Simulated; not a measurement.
# AlH3O (triplet): PBE, r2SCAN, PBE0 over a scan of the distance Al1–H4 along a hydrogen transfer, cc-pVDZ

Aim: run AlH3O (triplet) with these functionals over a scan of the distance Al1–H4 along a hydrogen transfer, and hold them against the top wave-function level at the same points.

The runs use an electronic-structure code, Gaussian basis; cc-pVDZ, all electrons in the functionals.

Plan: PBE, r2SCAN, PBE0, at 1.475 Å; 1.586 Å; 1.641 Å; 1.697 Å; 1.753 Å; 1.808 Å; 1.864 Å; 1.919 Å; 1.975 Å.

13 further runs of the same task are left out: 9 for a known fault of the program, 1 for a mislabelled method, 3 that didn't finish.

### 1 The geometry

The geometry derives from fragments relaxed apart (PBE0/def2-TZVP) and kept rigid, so it is no stationary point. A hydrogen atom is moved between rigid fragments.

5 atoms, charge 0, spin multiplicity 3.

Atoms are counted from 1 here; the program's logs count them from 0.

Bond lengths: Al1–H2 1.586 Å, Al1–H3 1.586 Å, Al1–H4 1.586 Å. Angles: H2–Al1–H3 120.0°, H2–Al1–H4 120.0°, H3–Al1–H4 120.0°.

No dispersion term is added.

The geometry shown and the zero of energy belong to the point 1.586 Å. The yardstick, UCCSDT(Q), and other wave-function levels (R restricted, U unrestricted, valence and pair active spaces) come from earlier runs.

### 2 PBE, 1.475 Å

in.yaml reads:

```yaml
crystal:
  periodic: [false, false, false]
  atoms:
    - {symbol: Al, position_ang: [-1.028730, 0.000000, 0.000000]}
    - {symbol: H, position_ang: [-1.821654, 1.373384, 0.000000]}
    - {symbol: H, position_ang: [-1.821654, -1.373384, 0.000000]}
    - {symbol: H, position_ang: [0.446270, 0.000000, 0.000000]}
    - {symbol: O, position_ang: [1.936270, 0.000000, 0.000000]}
basis:
  gaussian: {orbitals: cc-pVDZ}
magnetization: {spin_polarized: true, initial_magnetization: 2}
hamiltonian: {xc: {name: PBE}}
output: {orbitals: {seedname: orbitals}}
```

The run is started by

```console
$ dft run in.yaml --threads 1 --pin off --events-out ev --progress --plain --max-ram 2393MiB
```

Standard output (excerpt; [...] marks lines left out):

```text
Functional definition: PBE
  name "PBE"
  cite "Perdew, Burke & Ernzerhof, Phys. Rev. Lett. 77, 3865 (1996) doi:10.1103/PhysRevLett.77.3865"
  parent pbe
[...]
562 factors; their error is unknown
[...]
mean field -8681.10161265 eV, -319.0246000028 hartree, gradient 6.7e-7 eV, S^2 2.004508; 7 other end points of the search recorded, 0 dependent functions left out
reference -8681.10165003 eV, -319.0246013764 hartree; 13, 11 occupied and 34, 36 virtual orbitals, 562 factors
Total energy: -8681.10165003 eV, -319.0246013764 hartree
```

Wall time 2.6 s (1 thread of AMD EPYC 9R45, shared host).

From the report: ⟨S²⟩ of the determinant 2.005 (pure triplet: 2.00).

### 3 PBE, 1.586 Å

in.yaml reads:

```yaml
crystal:
  periodic: [false, false, false]
  atoms:
    - {symbol: Al, position_ang: [-1.031159, 0.000000, 0.000000]}
    - {symbol: H, position_ang: [-1.824083, 1.373384, 0.000000]}
    - {symbol: H, position_ang: [-1.824083, -1.373384, 0.000000]}
    - {symbol: H, position_ang: [0.554688, 0.000000, 0.000000]}
    - {symbol: O, position_ang: [1.933841, 0.000000, 0.000000]}
basis:
  gaussian: {orbitals: cc-pVDZ}
magnetization: {spin_polarized: true, initial_magnetization: 2}
hamiltonian: {xc: {name: PBE}}
output: {orbitals: {seedname: orbitals}}
```

The command is unchanged.

Standard output (excerpt; [...] marks lines left out):

```text
Functional definition: PBE
  name "PBE"
  cite "Perdew, Burke & Ernzerhof, Phys. Rev. Lett. 77, 3865 (1996) doi:10.1103/PhysRevLett.77.3865"
  parent pbe
[...]
562 factors; their error is unknown
[...]
mean field -8681.37152344 eV, -319.0345190414 hartree, gradient 8.0e-7 eV, S^2 2.004844; 7 other end points of the search recorded, 0 dependent functions left out
reference -8681.37156152 eV, -319.0345204409 hartree; 13, 11 occupied and 34, 36 virtual orbitals, 562 factors
Total energy: -8681.37156152 eV, -319.0345204409 hartree
```

Wall time 2.7 s (1 thread of AMD EPYC 9R45, shared host).

From the report: ⟨S²⟩ of the determinant 2.005 (pure triplet: 2.00).

### 4 PBE, 1.641 Å

in.yaml reads:

```yaml
crystal:
  periodic: [false, false, false]
  atoms:
    - {symbol: Al, position_ang: [-1.032367, 0.000000, 0.000000]}
    - {symbol: H, position_ang: [-1.825291, 1.373384, 0.000000]}
    - {symbol: H, position_ang: [-1.825291, -1.373384, 0.000000]}
    - {symbol: H, position_ang: [0.608633, 0.000000, 0.000000]}
    - {symbol: O, position_ang: [1.932633, 0.000000, 0.000000]}
basis:
  gaussian: {orbitals: cc-pVDZ}
magnetization: {spin_polarized: true, initial_magnetization: 2}
hamiltonian: {xc: {name: PBE}}
output: {orbitals: {seedname: orbitals}}
```

The command is unchanged.

Standard output (excerpt; [...] marks lines left out):

```text
Functional definition: PBE
  name "PBE"
  cite "Perdew, Burke & Ernzerhof, Phys. Rev. Lett. 77, 3865 (1996) doi:10.1103/PhysRevLett.77.3865"
  parent pbe
[...]
562 factors; their error is unknown
[...]
mean field -8681.47560217 eV, -319.0383438643 hartree, gradient 2.5e-6 eV, S^2 2.004820; 7 other end points of the search recorded, 0 dependent functions left out
reference -8681.47564070 eV, -319.0383452800 hartree; 13, 11 occupied and 34, 36 virtual orbitals, 562 factors
Total energy: -8681.47564070 eV, -319.0383452800 hartree
```

Run time: 2.4 s. Hardware: 1 thread of AMD EPYC 9R45, shared host.

From the report: ⟨S²⟩ of the determinant 2.005 (pure triplet: 2.00).

From 1.586 Å: -2.4 kcal/mol.

### 5 PBE, 1.697 Å

in.yaml reads:

```yaml
crystal:
  periodic: [false, false, false]
  atoms:
    - {symbol: Al, position_ang: [-1.033594, 0.000000, 0.000000]}
    - {symbol: H, position_ang: [-1.826518, 1.373384, 0.000000]}
    - {symbol: H, position_ang: [-1.826518, -1.373384, 0.000000]}
    - {symbol: H, position_ang: [0.663406, 0.000000, 0.000000]}
    - {symbol: O, position_ang: [1.931406, 0.000000, 0.000000]}
basis:
  gaussian: {orbitals: cc-pVDZ}
magnetization: {spin_polarized: true, initial_magnetization: 2}
hamiltonian: {xc: {name: PBE}}
output: {orbitals: {seedname: orbitals}}
```

The command is unchanged.

Standard output (excerpt; [...] marks lines left out):

```text
Functional definition: PBE
  name "PBE"
  cite "Perdew, Burke & Ernzerhof, Phys. Rev. Lett. 77, 3865 (1996) doi:10.1103/PhysRevLett.77.3865"
  parent pbe
[...]
562 factors; their error is unknown
[...]
mean field -8681.57462720 eV, -319.0419829669 hartree, gradient 2.9e-6 eV, S^2 2.004615; 4 other end points of the search recorded, 0 dependent functions left out
reference -8681.57466619 eV, -319.0419843998 hartree; 13, 11 occupied and 34, 36 virtual orbitals, 562 factors
Total energy: -8681.57466619 eV, -319.0419843998 hartree
```

Run time: 2 s. Hardware: 1 thread of AMD EPYC 9R45, shared host.

From the report: ⟨S²⟩ of the determinant 2.005 (pure triplet: 2.00).

From 1.586 Å: -4.7 kcal/mol.

### 6 PBE, 1.753 Å

in.yaml reads:

```yaml
crystal:
  periodic: [false, false, false]
  atoms:
    - {symbol: Al, position_ang: [-1.034821, 0.000000, 0.000000]}
    - {symbol: H, position_ang: [-1.827745, 1.373384, 0.000000]}
    - {symbol: H, position_ang: [-1.827745, -1.373384, 0.000000]}
    - {symbol: H, position_ang: [0.718179, 0.000000, 0.000000]}
    - {symbol: O, position_ang: [1.930179, 0.000000, 0.000000]}
basis:
  gaussian: {orbitals: cc-pVDZ}
magnetization: {spin_polarized: true, initial_magnetization: 2}
hamiltonian: {xc: {name: PBE}}
output: {orbitals: {seedname: orbitals}}
```

Same command.

Standard output (excerpt; [...] marks lines left out):

```text
Functional definition: PBE
  name "PBE"
  cite "Perdew, Burke & Ernzerhof, Phys. Rev. Lett. 77, 3865 (1996) doi:10.1103/PhysRevLett.77.3865"
  parent pbe
[...]
562 factors; their error is unknown
[...]
mean field -8681.67151176 eV, -319.0455434090 hartree, gradient 7.9e-6 eV, S^2 2.004249; 7 other end points of the search recorded, 0 dependent functions left out
reference -8681.67155119 eV, -319.0455448578 hartree; 13, 11 occupied and 34, 36 virtual orbitals, 562 factors
Total energy: -8681.67155119 eV, -319.0455448578 hartree
```

Run time: 2.9 s. Hardware: 1 thread of AMD EPYC 9R45, shared host.

From the report: ⟨S²⟩ of the determinant 2.004 (pure triplet: 2.00).

From 1.586 Å: -6.9 kcal/mol.

### 7 PBE, 1.808 Å

in.yaml reads:

```yaml
crystal:
  periodic: [false, false, false]
  atoms:
    - {symbol: Al, position_ang: [-1.036026, 0.000000, 0.000000]}
    - {symbol: H, position_ang: [-1.828950, 1.373384, 0.000000]}
    - {symbol: H, position_ang: [-1.828950, -1.373384, 0.000000]}
    - {symbol: H, position_ang: [0.771974, 0.000000, 0.000000]}
    - {symbol: O, position_ang: [1.928974, 0.000000, 0.000000]}
basis:
  gaussian: {orbitals: cc-pVDZ}
magnetization: {spin_polarized: true, initial_magnetization: 2}
hamiltonian: {xc: {name: PBE}}
output: {orbitals: {seedname: orbitals}}
```

The command is unchanged.

Standard output (excerpt; [...] marks lines left out):

```text
Functional definition: PBE
  name "PBE"
  cite "Perdew, Burke & Ernzerhof, Phys. Rev. Lett. 77, 3865 (1996) doi:10.1103/PhysRevLett.77.3865"
  parent pbe
[...]
562 factors; their error is unknown
[...]
mean field -8681.76254136 eV, -319.0488886851 hartree, gradient 2.4e-6 eV, S^2 2.003803; 7 other end points of the search recorded, 0 dependent functions left out
reference -8681.76258116 eV, -319.0488901474 hartree; 13, 11 occupied and 34, 36 virtual orbitals, 562 factors
Total energy: -8681.76258116 eV, -319.0488901474 hartree
```

Wall time 2.3 s (1 thread of AMD EPYC 9R45, shared host).

From the report: ⟨S²⟩ of the determinant 2.004 (pure triplet: 2.00).

From 1.586 Å: -9.0 kcal/mol.

### 8 PBE, 1.864 Å

in.yaml reads:

```yaml
crystal:
  periodic: [false, false, false]
  atoms:
    - {symbol: Al, position_ang: [-1.037253, 0.000000, 0.000000]}
    - {symbol: H, position_ang: [-1.830177, 1.373384, 0.000000]}
    - {symbol: H, position_ang: [-1.830177, -1.373384, 0.000000]}
    - {symbol: H, position_ang: [0.826747, 0.000000, 0.000000]}
    - {symbol: O, position_ang: [1.927747, 0.000000, 0.000000]}
basis:
  gaussian: {orbitals: cc-pVDZ}
magnetization: {spin_polarized: true, initial_magnetization: 2}
hamiltonian: {xc: {name: PBE}}
output: {orbitals: {seedname: orbitals}}
```

The command is unchanged.

Standard output (excerpt; [...] marks lines left out):

```text
Functional definition: PBE
  name "PBE"
  cite "Perdew, Burke & Ernzerhof, Phys. Rev. Lett. 77, 3865 (1996) doi:10.1103/PhysRevLett.77.3865"
  parent pbe
[...]
562 factors; their error is unknown
[...]
mean field -8681.84072486 eV, -319.0517618758 hartree, gradient 8.4e-6 eV, S^2 2.003356; 7 other end points of the search recorded, 0 dependent functions left out
reference -8681.84076496 eV, -319.0517633491 hartree; 13, 11 occupied and 34, 36 virtual orbitals, 562 factors
Total energy: -8681.84076496 eV, -319.0517633491 hartree
```

Wall time 2.2 s (1 thread of AMD EPYC 9R45, shared host).

From the report: ⟨S²⟩ of the determinant 2.003 (pure triplet: 2.00).

From 1.586 Å: -10.8 kcal/mol.

### 9 PBE, 1.919 Å

in.yaml reads:

```yaml
crystal:
  periodic: [false, false, false]
  atoms:
    - {symbol: Al, position_ang: [-1.038458, 0.000000, 0.000000]}
    - {symbol: H, position_ang: [-1.831382, 1.373384, 0.000000]}
    - {symbol: H, position_ang: [-1.831382, -1.373384, 0.000000]}
    - {symbol: H, position_ang: [0.880542, 0.000000, 0.000000]}
    - {symbol: O, position_ang: [1.926542, 0.000000, 0.000000]}
basis:
  gaussian: {orbitals: cc-pVDZ}
magnetization: {spin_polarized: true, initial_magnetization: 2}
hamiltonian: {xc: {name: PBE}}
output: {orbitals: {seedname: orbitals}}
```

Launched as before.

Standard output (excerpt; [...] marks lines left out):

```text
Functional definition: PBE
  name "PBE"
  cite "Perdew, Burke & Ernzerhof, Phys. Rev. Lett. 77, 3865 (1996) doi:10.1103/PhysRevLett.77.3865"
  parent pbe
[...]
562 factors; their error is unknown
[...]
mean field -8681.88360670 eV, -319.0533377542 hartree, gradient 4.8e-6 eV, S^2 2.002988; 4 other end points of the search recorded, 0 dependent functions left out
reference -8681.88364702 eV, -319.0533392359 hartree; 13, 11 occupied and 34, 36 virtual orbitals, 562 factors
Total energy: -8681.88364702 eV, -319.0533392359 hartree
```

Wall time 1.8 s (1 thread of AMD EPYC 9R45, shared host).

From the report: ⟨S²⟩ of the determinant 2.003 (pure triplet: 2.00).

From 1.586 Å: -11.8 kcal/mol.

### 10 PBE, 1.975 Å

in.yaml reads:

```yaml
crystal:
  periodic: [false, false, false]
  atoms:
    - {symbol: Al, position_ang: [-1.039685, 0.000000, 0.000000]}
    - {symbol: H, position_ang: [-1.832609, 1.373384, 0.000000]}
    - {symbol: H, position_ang: [-1.832609, -1.373384, 0.000000]}
    - {symbol: H, position_ang: [0.935315, 0.000000, 0.000000]}
    - {symbol: O, position_ang: [1.925315, 0.000000, 0.000000]}
basis:
  gaussian: {orbitals: cc-pVDZ}
magnetization: {spin_polarized: true, initial_magnetization: 2}
hamiltonian: {xc: {name: PBE}}
output: {orbitals: {seedname: orbitals}}
```

Same command.

Standard output (excerpt; [...] marks lines left out):

```text
Functional definition: PBE
  name "PBE"
  cite "Perdew, Burke & Ernzerhof, Phys. Rev. Lett. 77, 3865 (1996) doi:10.1103/PhysRevLett.77.3865"
  parent pbe
[...]
562 factors; their error is unknown
[...]
mean field -8681.86062545 eV, -319.0524932089 hartree, gradient 9.2e-6 eV, S^2 2.002712; 5 other end points of the search recorded, 0 dependent functions left out
reference -8681.86066595 eV, -319.0524946971 hartree; 13, 11 occupied and 34, 36 virtual orbitals, 562 factors
Total energy: -8681.86066595 eV, -319.0524946971 hartree
```

It took 2 s on 1 thread of AMD EPYC 9R45, shared host.

From the report: ⟨S²⟩ of the determinant 2.003 (pure triplet: 2.00).

From 1.586 Å: -11.3 kcal/mol.

### 11 r2SCAN, 1.475 Å

in.yaml reads:

```yaml
crystal:
  periodic: [false, false, false]
  atoms:
    - {symbol: Al, position_ang: [-1.028730, 0.000000, 0.000000]}
    - {symbol: H, position_ang: [-1.821654, 1.373384, 0.000000]}
    - {symbol: H, position_ang: [-1.821654, -1.373384, 0.000000]}
    - {symbol: H, position_ang: [0.446270, 0.000000, 0.000000]}
    - {symbol: O, position_ang: [1.936270, 0.000000, 0.000000]}
basis:
  gaussian: {orbitals: cc-pVDZ}
magnetization: {spin_polarized: true, initial_magnetization: 2}
hamiltonian: {xc: {name: r2SCAN}}
```

Launched as before.

Standard output (excerpt; [...] marks lines left out):

```text
Functional definition: r2SCAN
  name "r2SCAN"
  cite "Furness, Kaplan, Ning, Perdew & Sun, J. Phys. Chem. Lett. 11, 8208 (2020) doi:10.1021/acs.jpclett.0c02405"
  cite "Furness, Kaplan, Ning, Perdew & Sun, J. Phys. Chem. Lett. 11, 9248 (2020) doi:10.1021/acs.jpclett.0c03077"
  parent r2scan
[...]
562 factors; their error is unknown
[...]
mean field -8685.54610431 eV, -319.1879320588 hartree, gradient 4.6e-6 eV, S^2 2.008082; 1 other end points of the search recorded, 0 dependent functions left out
reference -8685.54611859 eV, -319.1879325837 hartree; 13, 11 occupied and 34, 36 virtual orbitals, 562 factors
Total energy: -8685.54611859 eV, -319.1879325837 hartree
```

Run time: 1.9 s. Hardware: 1 thread of AMD EPYC 9R45, shared host.

From the report: ⟨S²⟩ of the determinant 2.008 (pure triplet: 2.00).

### 12 r2SCAN, 1.586 Å

in.yaml reads:

```yaml
crystal:
  periodic: [false, false, false]
  atoms:
    - {symbol: Al, position_ang: [-1.031159, 0.000000, 0.000000]}
    - {symbol: H, position_ang: [-1.824083, 1.373384, 0.000000]}
    - {symbol: H, position_ang: [-1.824083, -1.373384, 0.000000]}
    - {symbol: H, position_ang: [0.554688, 0.000000, 0.000000]}
    - {symbol: O, position_ang: [1.933841, 0.000000, 0.000000]}
basis:
  gaussian: {orbitals: cc-pVDZ}
magnetization: {spin_polarized: true, initial_magnetization: 2}
hamiltonian: {xc: {name: r2SCAN}}
output: {forces: true}
```

The command is unchanged.

Standard output:

```text
Functional definition: r2SCAN
  name "r2SCAN"
  cite "Furness, Kaplan, Ning, Perdew & Sun, J. Phys. Chem. Lett. 11, 8208 (2020) doi:10.1021/acs.jpclett.0c02405"
  cite "Furness, Kaplan, Ning, Perdew & Sun, J. Phys. Chem. Lett. 11, 9248 (2020) doi:10.1021/acs.jpclett.0c03077"
  parent r2scan
  parameter k0 = 0.174
  parameter k1 = 0.065
  parameter a1 = 4.9479
  exchange = r2scan_x(k0 = k0, k1 = k1, a1 = a1)
  correlation = r2scan_c
562 factors; their error is unknown
mean field evaluation 1: about -8684.5110 eV, gradient 1.6e1 eV
mean field evaluation 2: about -8674.6644 eV, gradient 4.5e1 eV
mean field evaluation 4: about -8685.7903 eV, gradient 1.9e0 eV
mean field evaluation 8: about -8685.8205 eV, gradient 3.5e-2 eV
mean field evaluation 16: about -8685.7859 eV, gradient 2.7e-5 eV
mean field evaluation 32: about -8685.7812 eV, gradient 1.8e-3 eV
mean field -8685.78592226 eV, -319.1967452057 hartree, gradient 4.1e-9 eV, S^2 2.009411; 1 other end points of the search recorded, 0 dependent functions left out
the calculation of the forces begins
reference -8685.78593666 eV, -319.1967457350 hartree; 13, 11 occupied and 34, 36 virtual orbitals, 562 factors
Total energy: -8685.78593666 eV, -319.1967457350 hartree
Atom 0 at    -1.031159     0.000000     0.000000 Å, force    -1.428114    -0.000000    -0.000000 eV/Å
Atom 1 at    -1.824083     1.373384     0.000000 Å, force    -0.007526     0.146665    -0.000000 eV/Å
Atom 2 at    -1.824083    -1.373384     0.000000 Å, force    -0.007526    -0.146665     0.000000 eV/Å
Atom 3 at     0.554688     0.000000     0.000000 Å, force     1.745338    -0.000000     0.000000 eV/Å
Atom 4 at     1.933841     0.000000     0.000000 Å, force    -0.302171     0.000000    -0.000000 eV/Å
Dipole moment:    -0.333709    -0.000000    -0.000000 e Å
```

It took 3.4 s on 1 thread of AMD EPYC 9R45, shared host.

From the report: ⟨S²⟩ of the determinant 2.009 (pure triplet: 2.00).

### 13 r2SCAN, 1.641 Å

in.yaml reads:

```yaml
crystal:
  periodic: [false, false, false]
  atoms:
    - {symbol: Al, position_ang: [-1.032367, 0.000000, 0.000000]}
    - {symbol: H, position_ang: [-1.825291, 1.373384, 0.000000]}
    - {symbol: H, position_ang: [-1.825291, -1.373384, 0.000000]}
    - {symbol: H, position_ang: [0.608633, 0.000000, 0.000000]}
    - {symbol: O, position_ang: [1.932633, 0.000000, 0.000000]}
basis:
  gaussian: {orbitals: cc-pVDZ}
magnetization: {spin_polarized: true, initial_magnetization: 2}
hamiltonian: {xc: {name: r2SCAN}}
output: {forces: true}
```

Launched as before.

Standard output:

```text
Functional definition: r2SCAN
  name "r2SCAN"
  cite "Furness, Kaplan, Ning, Perdew & Sun, J. Phys. Chem. Lett. 11, 8208 (2020) doi:10.1021/acs.jpclett.0c02405"
  cite "Furness, Kaplan, Ning, Perdew & Sun, J. Phys. Chem. Lett. 11, 9248 (2020) doi:10.1021/acs.jpclett.0c03077"
  parent r2scan
  parameter k0 = 0.174
  parameter k1 = 0.065
  parameter a1 = 4.9479
  exchange = r2scan_x(k0 = k0, k1 = k1, a1 = a1)
  correlation = r2scan_c
562 factors; their error is unknown
mean field evaluation 1: about -8684.5168 eV, gradient 1.7e1 eV
mean field evaluation 2: about -8671.4595 eV, gradient 5.2e1 eV
mean field evaluation 4: about -8685.8758 eV, gradient 2.1e0 eV
mean field evaluation 8: about -8685.9123 eV, gradient 3.8e-2 eV
mean field evaluation 16: about -8685.8776 eV, gradient 2.6e-5 eV
mean field evaluation 32: about -8685.8053 eV, gradient 4.2e0 eV
mean field -8685.87760513 eV, -319.2001144891 hartree, gradient 4.6e-9 eV, S^2 2.009735; 1 other end points of the search recorded, 0 dependent functions left out
the calculation of the forces begins
reference -8685.87761962 eV, -319.2001150217 hartree; 13, 11 occupied and 34, 36 virtual orbitals, 562 factors
Total energy: -8685.87761962 eV, -319.2001150217 hartree
Atom 0 at    -1.032367     0.000000     0.000000 Å, force    -1.055787     0.000000     0.000000 eV/Å
Atom 1 at    -1.825291     1.373384     0.000000 Å, force    -0.014382     0.156939    -0.000000 eV/Å
Atom 2 at    -1.825291    -1.373384     0.000000 Å, force    -0.014382    -0.156939    -0.000000 eV/Å
Atom 3 at     0.608633     0.000000     0.000000 Å, force     1.615150     0.000000    -0.000000 eV/Å
Atom 4 at     1.932633     0.000000     0.000000 Å, force    -0.530598    -0.000000    -0.000000 eV/Å
Dipole moment:    -0.346251     0.000000     0.000000 e Å
```

It took 3.8 s on 1 thread of AMD EPYC 9R45, shared host.

From the report: ⟨S²⟩ of the determinant 2.010 (pure triplet: 2.00).

From 1.586 Å: -2.1 kcal/mol.

### 14 r2SCAN, 1.697 Å

in.yaml reads:

```yaml
crystal:
  periodic: [false, false, false]
  atoms:
    - {symbol: Al, position_ang: [-1.033594, 0.000000, 0.000000]}
    - {symbol: H, position_ang: [-1.826518, 1.373384, 0.000000]}
    - {symbol: H, position_ang: [-1.826518, -1.373384, 0.000000]}
    - {symbol: H, position_ang: [0.663406, 0.000000, 0.000000]}
    - {symbol: O, position_ang: [1.931406, 0.000000, 0.000000]}
basis:
  gaussian: {orbitals: cc-pVDZ}
magnetization: {spin_polarized: true, initial_magnetization: 2}
hamiltonian: {xc: {name: r2SCAN}}
output: {forces: true}
```

The command is unchanged.

Standard output:

```text
Functional definition: r2SCAN
  name "r2SCAN"
  cite "Furness, Kaplan, Ning, Perdew & Sun, J. Phys. Chem. Lett. 11, 8208 (2020) doi:10.1021/acs.jpclett.0c02405"
  cite "Furness, Kaplan, Ning, Perdew & Sun, J. Phys. Chem. Lett. 11, 9248 (2020) doi:10.1021/acs.jpclett.0c03077"
  parent r2scan
  parameter k0 = 0.174
  parameter k1 = 0.065
  parameter a1 = 4.9479
  exchange = r2scan_x(k0 = k0, k1 = k1, a1 = a1)
  correlation = r2scan_c
562 factors; their error is unknown
mean field evaluation 1: about -8684.5380 eV, gradient 1.7e1 eV
mean field evaluation 2: about -8670.0464 eV, gradient 5.5e1 eV
mean field evaluation 4: about -8685.9654 eV, gradient 2.1e0 eV
mean field evaluation 8: about -8686.0036 eV, gradient 3.7e-2 eV
mean field evaluation 16: about -8685.9688 eV, gradient 2.9e-5 eV
mean field evaluation 32: about -8685.8968 eV, gradient 4.2e0 eV
mean field -8685.96876721 eV, -319.2034646337 hartree, gradient 4.8e-9 eV, S^2 2.009642; 1 other end points of the search recorded, 0 dependent functions left out
the calculation of the forces begins
reference -8685.96878182 eV, -319.2034651708 hartree; 13, 11 occupied and 34, 36 virtual orbitals, 562 factors
Total energy: -8685.96878182 eV, -319.2034651708 hartree
Atom 0 at    -1.033594     0.000000     0.000000 Å, force    -0.833126    -0.000000    -0.000000 eV/Å
Atom 1 at    -1.826518     1.373384     0.000000 Å, force    -0.027398     0.169085     0.000000 eV/Å
Atom 2 at    -1.826518    -1.373384     0.000000 Å, force    -0.027398    -0.169085     0.000000 eV/Å
Atom 3 at     0.663406     0.000000     0.000000 Å, force     1.661361    -0.000000    -0.000000 eV/Å
Atom 4 at     1.931406     0.000000     0.000000 Å, force    -0.773439     0.000000     0.000000 eV/Å
Dipole moment:    -0.350016    -0.000000    -0.000000 e Å
```

It took 3.6 s on 1 thread of AMD EPYC 9R45, shared host.

From the report: ⟨S²⟩ of the determinant 2.010 (pure triplet: 2.00).

From 1.586 Å: -4.2 kcal/mol.

[end of part 1 of 3]
